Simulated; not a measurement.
Chalcopyrite ZnSnAs₂ was calculated with r²SCAN (plane waves, PAW).

Run with plane-wave cutoff 560 eV, 8×8×8 k mesh, Fermi–Dirac smearing 0.01 eV, scalar-relativistic PAW data made under PBE.

Response to compression and expansion (c/a stays at 2.008):

Shape and atoms are relaxed at each volume.

```json
[
 {"V (Å³/atom)": "24.273", "P (GPa)": "2.81", "direct gap at Γ (eV)": "0.531"},
 {"V (Å³/atom)": "24.779", "P (GPa)": "1.34", "direct gap at Γ (eV)": "0.431"},
 {"V (Å³/atom)": "25.284", "P (GPa)": "0.02", "direct gap at Γ (eV)": "0.332"},
 {"V (Å³/atom)": "25.790", "P (GPa)": "-1.16", "direct gap at Γ (eV)": "0.234"},
 {"V (Å³/atom)": "26.296", "P (GPa)": "-2.22", "direct gap at Γ (eV)": "0.140"}
]
```

A straight line through the gaps at Γ against ln V gives a volume deformation potential dE_g(Γ)/d ln V of -4.9 eV: the gap at Γ widens under compression.

Measured, for comparison: band gap 0.75 eV (temperature not stated, not corrected to a static lattice, direct or pseudo-direct at Γ, sources range from 0.65 to 0.75; as tabulated in Ghosh et al. (2024), arXiv:2401.16805).

Spin–orbit coupling is not included.

The program is a quantum-chemistry and plane-wave code.
